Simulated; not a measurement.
According to r²SCAN in a plane-wave PAW code, InAs in the zinc blende structure (F-43m) relaxes to a = 6.108 Å. In has 4 nearest neighbours from 2.64 Å (tetrahedral); As has 4 nearest neighbours from 2.64 Å (tetrahedral).

It is gapped at this level: 0.08 eV (direct). The valence maximum lies at Γ and the conduction minimum at Γ. The screened hybrid HSE06 puts the gap at 0.36 eV. Gap from r²SCAN with spin–orbit coupling: none (metallic).

An equation-of-state fit gives a bulk modulus of 57.2 GPa. The relaxed-ion elastic constants in GPa are C11 = 83.1, C12 = 45.2, C44 = 37.9. The elastic constants imply a Debye temperature near 248 K. Bader charges are In +0.84, As -0.84 e.

Measured, for comparison: gap (eV) 0.44 [E0, Γ; static lattice; as given in arXiv:2302.06325] against 0.08 (0.00 with spin–orbit coupling); HSE06 0.36; a (Å) 6.047 [static lattice; 0 K; as given in Daniel Mejia-Rodriguez, S. B. Trickey, Physical review. B. (2018), arXiv:1807.09216] against 6.108; B₀ (GPa) 58.6 [static lattice; 0 K; as given in Daniel Mejia-Rodriguez, S. B. Trickey, Physical review. B. (2018), arXiv:1807.09216] against 57.2. The calculation is for a static lattice.

Symmetry was held in the r²SCAN relaxation. Spin–orbit coupling is left out wherever it is not named.

Potentials: the earlier of the program's two PAW sets. The files were generated under PBE; for other functionals the program regenerates the frozen cores, and for LDA and PBEsol the local potential too.
